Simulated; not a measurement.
With plane-wave PAW PBE+D3(BJ), Co in the hcp (Mg type) structure (P6_3/mmc) relaxes to a = 2.470 Å, c = 3.990 Å. Co has 12 nearest neighbours from 2.45 Å (anticuboctahedral).

Electronic character: metallic (no gap). The magnetic state found is ferromagnetic. The net moment is 1.59 μB per atom.

Measured, for comparison: V (Å³/atom) 10.96 [static lattice; 0 K; as given in K. Lejaeghere, V. Van Speybroeck, G. Van Oost et al., Critical reviews in solid state and materials sciences (2013), arXiv:1204.2733] against 10.54. The calculation is for a static lattice.

The cell was relaxed with PBE+D3(BJ) under the symmetry of its start. The final state is ferromagnetic, chosen from 5 collinear starts compared on coarse meshes (ties went to the first, and starts can fall back to one state), not a proven ground state. Textbook magnetic order: ferromagnetic. The pairwise dispersion correction was not fitted to metals. Axis ratios of metals converge slowly with the k-mesh, so a and c are less sure than the volume.

Potentials: the earlier of the program's two PAW sets.
